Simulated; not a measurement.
**Ladder of methods for the work function of the (110) face of fcc Cu**

Reference value: 4.56 ± 0.1 eV (measured, temperature not stated; as tabulated in Patra et al. (2017), arXiv:1702.08515).

```tsv
level (code)	value (eV)
LDA	…
PBE	4.44
PBEsol	4.56
r²SCAN	4.44
HSE06	4.31
```

Question: Some entries are withheld; supply them.

Answer: 
- LDA, value (eV): 4.82

Differences against the reference: LDA +0.26 eV, PBE -0.12 eV, PBEsol 0.00 eV, r²SCAN -0.12 eV, HSE06 -0.25 eV.

Once the reference is moved by up to 0.10 eV (a margin picked here for doubts on the reference and the settings, and for temperature and zero-point motion) and values within 0.033 eV count as equal, the nearest can be PBEsol (0.00 eV), PBE (-0.12 eV) or r²SCAN (-0.12 eV). By the same margin the farthest can be LDA (+0.26 eV) or HSE06 (-0.25 eV).

Computed faces are unreconstructed. The slabs have 12 atomic layers, but only 8 for HSE06, so part of its difference from the other levels may come from slab thickness. HSE06: exact exchange on metals is also sensitive to the k mesh and can open a false gap. Values are at the level's own relaxed cell; HSE06 at the r²SCAN cell. The program's density-functional and Hartree–Fock values are scalar-relativistic unless marked +SOC, with PAW data made under PBE.

Differences are worked out from the printed values.
